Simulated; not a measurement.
# SiH₄ (singlet): PBE-QIDH, RKS PBE0, RPA-PBE over a scan of the distance H1–H2 along a hydrogen transfer, 6-31G

How well do these functionals follow the top wave-function level for SiH₄ (singlet) over a scan of the distance H1–H2 along a hydrogen transfer?

Program: an electronic-structure code, Gaussian basis. Level of theory: 6-31G, all electrons in the functionals, frozen cores in the correlation of double hybrids and RPA. These are calculated values, not measurements.

Plan: PBE-QIDH, RKS PBE0, RPA-PBE, at 0.693 Å; 0.745 Å; 0.838 Å; 0.930 Å; 1.023 Å; 1.116 Å; 1.209 Å; 1.301 Å; 1.394 Å (not every functional at every point).

14 further runs of the same task are left out: 4 that didn't finish, 10 set aside as unsound or not needed.

## Step 1: The geometry

The geometry derives from fragments relaxed apart (PBE0/def2-TZVP) and kept rigid, so it is no stationary point. A hydrogen atom is moved between rigid fragments.

5 atoms, charge 0, spin multiplicity 1.

Atoms are counted from 1 here; the program's logs count them from 0.

Bond lengths: H1–H2 0.745 Å, Si3–H4 1.526 Å, Si3–H5 1.526 Å. Angles: H4–Si3–H5 91.2°.

No dispersion term is added.

The geometry shown and the zero of energy belong to the point 0.745 Å. The yardstick, UCCSD(T), and other wave-function levels (R restricted, U unrestricted, valence and pair active spaces) come from earlier runs.

## Step 2: PBE-QIDH, 0.745 Å

File in.yaml:

```yaml
crystal:
  periodic: [false, false, false]
  atoms:
    - {symbol: H, position_ang: [-2.717925, 0.054876, 0.000000]}
    - {symbol: H, position_ang: [-1.972925, 0.054876, 0.000000]}
    - {symbol: Si, position_ang: [0.116075, 0.054876, 0.000000]}
    - {symbol: H, position_ang: [0.728255, -0.819409, 1.090012]}
    - {symbol: H, position_ang: [0.728255, -0.819409, -1.090012]}
basis:
  gaussian: {orbitals: 6-31G}
magnetization: {spin_polarized: true, initial_magnetization: 0}
hamiltonian: {xc: {name: PBE-QIDH}}
correlation: {electrons: outside_noble_gas}
```

Launch:

```
> dft run in.yaml --threads 1 --pin off --events-out ev --progress --plain --max-ram 2393MiB
```

The log of the run:

```text
Functional definition: PBE-QIDH
  name "PBE-QIDH"
  cite "Brémond, Sancho-García, Pérez-Jiménez & Adamo, J. Chem. Phys. 141, 031101 (2014) doi:10.1063/1.4890314"
  cite "Perdew, Burke & Ernzerhof, Phys. Rev. Lett. 77, 3865 (1996) doi:10.1103/PhysRevLett.77.3865"
  parameter a = 3^(-1/3)
  parameter c = 1/3
  exchange = (1 - a)*pbe_x + a*exact_x
  correlation = (1 - c)*pbe_c + c*(mp2_os + mp2_ss)
268 factors; integrals over basis functions are off by at most 9.3e-4 eV
mean field evaluation 1: about -7930.4768 eV, gradient 3.2e0 eV
mean field evaluation 2: about -7930.4741 eV, gradient 3.2e0 eV
mean field evaluation 4: about -7930.6054 eV, gradient 1.7e-1 eV
mean field evaluation 8: about -7930.6059 eV, gradient 5.3e-3 eV
mean field evaluation 16: about -7930.6134 eV, gradient 2.1e-1 eV
mean field evaluation 32: about -7930.6144 eV, gradient 2.5e-6 eV
mean field -7930.61441163 eV, -291.4447040639 hartree, gradient 2.5e-6 eV, S^2 0.141371; 3 other end points of the search recorded, 0 dependent functions left out
5 core orbitals not correlated: weight in the atoms' cores, before any rotation towards them, 1.000 or more for the frozen orbitals, at most 0.000 for the correlated occupied ones
reference -7930.61441984 eV, -291.4447043658 hartree; 4, 4 occupied and 12, 12 virtual orbitals, 268 factors
second order -1.95890593 eV of doubles, -0.00000000 eV of singles
Total energy: -7931.26738849 eV, -291.4687005208 hartree
```

Run time: 0.87 s. Hardware: 1 thread of Intel Xeon 6975P-C, shared host.

From the report: ⟨S²⟩ of the determinant 0.141 (pure singlet: 0.00).

## Step 3: PBE-QIDH, 0.838 Å

File in.yaml:

```yaml
crystal:
  periodic: [false, false, false]
  atoms:
    - {symbol: H, position_ang: [-2.720844, 0.054876, 0.000000]}
    - {symbol: H, position_ang: [-1.882844, 0.054876, 0.000000]}
    - {symbol: Si, position_ang: [0.113156, 0.054876, 0.000000]}
    - {symbol: H, position_ang: [0.725337, -0.819409, 1.090012]}
    - {symbol: H, position_ang: [0.725337, -0.819409, -1.090012]}
basis:
  gaussian: {orbitals: 6-31G}
magnetization: {spin_polarized: true, initial_magnetization: 0}
hamiltonian: {xc: {name: PBE-QIDH}}
correlation: {electrons: outside_noble_gas}
```

Same command.

The log of the run:

```text
Functional definition: PBE-QIDH
  name "PBE-QIDH"
  cite "Brémond, Sancho-García, Pérez-Jiménez & Adamo, J. Chem. Phys. 141, 031101 (2014) doi:10.1063/1.4890314"
  cite "Perdew, Burke & Ernzerhof, Phys. Rev. Lett. 77, 3865 (1996) doi:10.1103/PhysRevLett.77.3865"
  parameter a = 3^(-1/3)
  parameter c = 1/3
  exchange = (1 - a)*pbe_x + a*exact_x
  correlation = (1 - c)*pbe_c + c*(mp2_os + mp2_ss)
268 factors; integrals over basis functions are off by at most 7.9e-4 eV
mean field evaluation 1: about -7930.2905 eV, gradient 3.3e0 eV
mean field evaluation 2: about -7930.2887 eV, gradient 3.3e0 eV
mean field evaluation 4: about -7930.4268 eV, gradient 1.6e-1 eV
mean field evaluation 8: about -7930.4273 eV, gradient 6.1e-3 eV
mean field evaluation 16: about -7930.4436 eV, gradient 2.1e-1 eV
mean field -7930.44479098 eV, -291.4384706202 hartree, gradient 2.8e-6 eV, S^2 0.201703; 3 other end points of the search recorded, 0 dependent functions left out
5 core orbitals not correlated: weight in the atoms' cores, before any rotation towards them, 1.000 or more for the frozen orbitals, at most 0.000 for the correlated occupied ones
reference -7930.44479941 eV, -291.4384709299 hartree; 4, 4 occupied and 12, 12 virtual orbitals, 268 factors
second order -1.98378625 eV of doubles, -0.00000000 eV of singles
Total energy: -7931.10606150 eV, -291.4627718632 hartree
```

Run time: 0.75 s. Hardware: 1 thread of Intel Xeon 6975P-C, shared host.

From the report: ⟨S²⟩ of the determinant 0.202 (pure singlet: 0.00).

From 0.745 Å: +3.7 kcal/mol.

## Step 4: PBE-QIDH, 0.930 Å

File in.yaml:

```yaml
crystal:
  periodic: [false, false, false]
  atoms:
    - {symbol: H, position_ang: [-2.723731, 0.054876, 0.000000]}
    - {symbol: H, position_ang: [-1.793731, 0.054876, 0.000000]}
    - {symbol: Si, position_ang: [0.110269, 0.054876, 0.000000]}
    - {symbol: H, position_ang: [0.722449, -0.819409, 1.090012]}
    - {symbol: H, position_ang: [0.722449, -0.819409, -1.090012]}
basis:
  gaussian: {orbitals: 6-31G}
magnetization: {spin_polarized: true, initial_magnetization: 0}
hamiltonian: {xc: {name: PBE-QIDH}}
correlation: {electrons: outside_noble_gas}
```

Same command.

The log of the run:

```text
Functional definition: PBE-QIDH
  name "PBE-QIDH"
  cite "Brémond, Sancho-García, Pérez-Jiménez & Adamo, J. Chem. Phys. 141, 031101 (2014) doi:10.1063/1.4890314"
  cite "Perdew, Burke & Ernzerhof, Phys. Rev. Lett. 77, 3865 (1996) doi:10.1103/PhysRevLett.77.3865"
  parameter a = 3^(-1/3)
  parameter c = 1/3
  exchange = (1 - a)*pbe_x + a*exact_x
  correlation = (1 - c)*pbe_c + c*(mp2_os + mp2_ss)
268 factors; integrals over basis functions are off by at most 6.9e-4 eV
mean field evaluation 1: about -7929.9532 eV, gradient 3.3e0 eV
mean field evaluation 2: about -7929.9516 eV, gradient 3.3e0 eV
mean field evaluation 4: about -7930.0972 eV, gradient 1.5e-1 eV
mean field evaluation 8: about -7930.0976 eV, gradient 5.1e-3 eV
mean field evaluation 16: about -7930.1339 eV, gradient 2.9e-1 eV
mean field evaluation 32: about -7928.6045 eV, gradient 5.2e0 eV
mean field -7930.14807646 eV, -291.4275665623 hartree, gradient 1.1e-6 eV, S^2 0.330751; 3 other end points of the search recorded, 0 dependent functions left out
5 core orbitals not correlated: weight in the atoms' cores, before any rotation towards them, 1.000 or more for the frozen orbitals, at most 0.000 for the correlated occupied ones
reference -7930.14808522 eV, -291.4275668846 hartree; 4, 4 occupied and 12, 12 virtual orbitals, 268 factors
second order -1.97149796 eV of doubles, -0.00000000 eV of singles
Total energy: -7930.80525121 eV, -291.4517172891 hartree
```

Run time: 0.72 s. Hardware: 1 thread of Intel Xeon 6975P-C, shared host.

From the report: ⟨S²⟩ of the determinant 0.331 (pure singlet: 0.00).

From 0.745 Å: +10.7 kcal/mol.

## Step 5: PBE-QIDH, 1.023 Å

File in.yaml:

```yaml
crystal:
  periodic: [false, false, false]
  atoms:
    - {symbol: H, position_ang: [-2.726650, 0.054876, 0.000000]}
    - {symbol: H, position_ang: [-1.703650, 0.054876, 0.000000]}
    - {symbol: Si, position_ang: [0.107350, 0.054876, 0.000000]}
    - {symbol: H, position_ang: [0.719531, -0.819409, 1.090012]}
    - {symbol: H, position_ang: [0.719531, -0.819409, -1.090012]}
basis:
  gaussian: {orbitals: 6-31G}
magnetization: {spin_polarized: true, initial_magnetization: 0}
hamiltonian: {xc: {name: PBE-QIDH}}
correlation: {electrons: outside_noble_gas}
```

Same command.

The log of the run:

```text
Functional definition: PBE-QIDH
  name "PBE-QIDH"
  cite "Brémond, Sancho-García, Pérez-Jiménez & Adamo, J. Chem. Phys. 141, 031101 (2014) doi:10.1063/1.4890314"
  cite "Perdew, Burke & Ernzerhof, Phys. Rev. Lett. 77, 3865 (1996) doi:10.1103/PhysRevLett.77.3865"
  parameter a = 3^(-1/3)
  parameter c = 1/3
  exchange = (1 - a)*pbe_x + a*exact_x
  correlation = (1 - c)*pbe_c + c*(mp2_os + mp2_ss)
268 factors; integrals over basis functions are off by at most 6.5e-4 eV
mean field evaluation 1: about -7929.5449 eV, gradient 3.4e0 eV
mean field evaluation 2: about -7929.5440 eV, gradient 3.4e0 eV
mean field evaluation 4: about -7929.6973 eV, gradient 1.9e-1 eV
mean field evaluation 8: about -7929.6979 eV, gradient 5.0e-3 eV
mean field evaluation 16: about -7929.7704 eV, gradient 5.0e-1 eV
mean field evaluation 32: about -7929.8491 eV, gradient 1.0e-2 eV
mean field -7929.84911048 eV, -291.4165797655 hartree, gradient 5.1e-6 eV, S^2 0.523903; 2 other end points of the search recorded, 0 dependent functions left out
5 core orbitals not correlated: weight in the atoms' cores, before any rotation towards them, 1.000 or more for the frozen orbitals, at most 0.000 for the correlated occupied ones
reference -7929.84911975 eV, -291.4165801059 hartree; 4, 4 occupied and 12, 12 virtual orbitals, 268 factors
second order -1.90233086 eV of doubles, -0.00000000 eV of singles
Total energy: -7930.48323003 eV, -291.4398832291 hartree
```

Wall time 0.9 s (1 thread of Intel Xeon 6975P-C, shared host).

From the report: ⟨S²⟩ of the determinant 0.524 (pure singlet: 0.00). The determinant is far from a pure spin state, so its energy mixes those of several spin states (harmless only where they are near-degenerate, as at dissociation).

From 0.745 Å: +18.1 kcal/mol.

## Step 6: RKS PBE0, 0.745 Å

File in.yaml:

```yaml
crystal:
  periodic: [false, false, false]
  atoms:
    - {symbol: H, position_ang: [-2.717925, 0.054876, 0.000000]}
    - {symbol: H, position_ang: [-1.972925, 0.054876, 0.000000]}
    - {symbol: Si, position_ang: [0.116075, 0.054876, 0.000000]}
    - {symbol: H, position_ang: [0.728255, -0.819409, 1.090012]}
    - {symbol: H, position_ang: [0.728255, -0.819409, -1.090012]}
basis:
  gaussian: {orbitals: 6-31G}
hamiltonian: {xc: {name: PBE0}}
```

Same command.

The log of the run:

```text
Functional definition: PBE0
  name "PBE0"
  cite "Adamo & Barone, J. Chem. Phys. 110, 6158 (1999) doi:10.1063/1.478522"
  cite "Perdew, Burke & Ernzerhof, Phys. Rev. Lett. 77, 3865 (1996) doi:10.1103/PhysRevLett.77.3865"
  parent pbe
  parameter a = 0.25
  parameter kappa = 0.804
  parameter beta = 0.06672455060314922
  exchange = (1 - a)*pbe_x(kappa = kappa, mu = beta*pi^2/3) + a*exact_x
  correlation = pbe_c(beta = beta)
268 factors; integrals over basis functions are off by at most 9.3e-4 eV
mean field evaluation 1: about -7934.5782 eV, gradient 5.2e0 eV
mean field evaluation 2: about -7934.6863 eV, gradient 1.5e0 eV
mean field evaluation 4: about -7934.6980 eV, gradient 5.0e-2 eV
mean field evaluation 8: about -7934.6907 eV, gradient 8.9e-4 eV
mean field -7934.69066386 eV, -291.5945035705 hartree, gradient 6.2e-6 eV, S^2 0.000000; 0 other end points of the search recorded, 0 dependent functions left out
reference -7934.69068329 eV, -291.5945042843 hartree; 9, 9 occupied and 12, 12 virtual orbitals, 268 factors
Total energy: -7934.69068329 eV, -291.5945042843 hartree
```

Wall time 0.24 s (1 thread of Intel Xeon 6975P-C, shared host).

## Step 7: RKS PBE0, 0.838 Å

File in.yaml:

```yaml
crystal:
  periodic: [false, false, false]
  atoms:
    - {symbol: H, position_ang: [-2.720844, 0.054876, 0.000000]}
    - {symbol: H, position_ang: [-1.882844, 0.054876, 0.000000]}
    - {symbol: Si, position_ang: [0.113156, 0.054876, 0.000000]}
    - {symbol: H, position_ang: [0.725337, -0.819409, 1.090012]}
    - {symbol: H, position_ang: [0.725337, -0.819409, -1.090012]}
basis:
  gaussian: {orbitals: 6-31G}
hamiltonian: {xc: {name: PBE0}}
```

Same command.

The log of the run:

```text
Functional definition: PBE0
  name "PBE0"
  cite "Adamo & Barone, J. Chem. Phys. 110, 6158 (1999) doi:10.1063/1.478522"
  cite "Perdew, Burke & Ernzerhof, Phys. Rev. Lett. 77, 3865 (1996) doi:10.1103/PhysRevLett.77.3865"
  parent pbe
  parameter a = 0.25
  parameter kappa = 0.804
  parameter beta = 0.06672455060314922
  exchange = (1 - a)*pbe_x(kappa = kappa, mu = beta*pi^2/3) + a*exact_x
  correlation = pbe_c(beta = beta)
268 factors; integrals over basis functions are off by at most 7.9e-4 eV
mean field evaluation 1: about -7934.4859 eV, gradient 4.8e0 eV
mean field evaluation 2: about -7934.5822 eV, gradient 1.4e0 eV
mean field evaluation 4: about -7934.5912 eV, gradient 7.3e-2 eV
mean field evaluation 8: about -7934.5852 eV, gradient 7.6e-4 eV
mean field -7934.58517511 eV, -291.5906269302 hartree, gradient 1.2e-5 eV, S^2 0.000000; 0 other end points of the search recorded, 0 dependent functions left out
reference -7934.58519487 eV, -291.5906276564 hartree; 9, 9 occupied and 12, 12 virtual orbitals, 268 factors
Total energy: -7934.58519487 eV, -291.5906276564 hartree
```

Run time: 0.24 s. Hardware: 1 thread of Intel Xeon 6975P-C, shared host.

From 0.745 Å: +2.4 kcal/mol.

(Part 1 of 2 ends here.)
